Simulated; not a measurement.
With DFT-PBEsol with PAW potentials, Ir in the fcc (Cu type) structure (Fm-3m) relaxes to a = 3.830 Å. Ir has 12 nearest neighbours from 2.71 Å (cuboctahedral).

Electronic character: metallic (no gap). Gap from PBEsol with spin–orbit coupling: none (metallic).

The bulk modulus is 387 GPa. The relaxed-ion elastic constants in GPa are C11 = 647, C12 = 257, C44 = 284. The elastic constants imply a Debye temperature near 448 K.

Measured, for comparison: a (Å) 3.831 [static lattice; 0 K; as given in Daniel Mejia-Rodriguez, S. B. Trickey, Physical review. B. (2018), arXiv:1807.09216] against 3.830; B₀ (GPa) 365 [static lattice; 0 K; as given in H. Levämäki, M. P. J. Punkkinen, K. Kokko et al., Physical Review B (2014), arXiv:1402.3671] against 387; C11 (GPa) 590 [temperature not stated; as given in Michael J. Mehl, Dimitrios A. Papaconstantopoulos, Physical review. B, Condensed matter (1996), arXiv:mtrl-th/9602003] against 647. The calculation is for a static lattice.

The cell was relaxed with PBEsol under the symmetry of its start. No spin polarisation was allowed. As this level gives no gap, shear constants depend on the k-mesh and smearing (Fermi–Dirac, 0.1 eV here). Spin–orbit coupling is left out wherever it is not named.

Potentials: the earlier of the program's two PAW sets. The files were generated under PBE; for other functionals the program regenerates the frozen cores, and for LDA and PBEsol the local potential too.
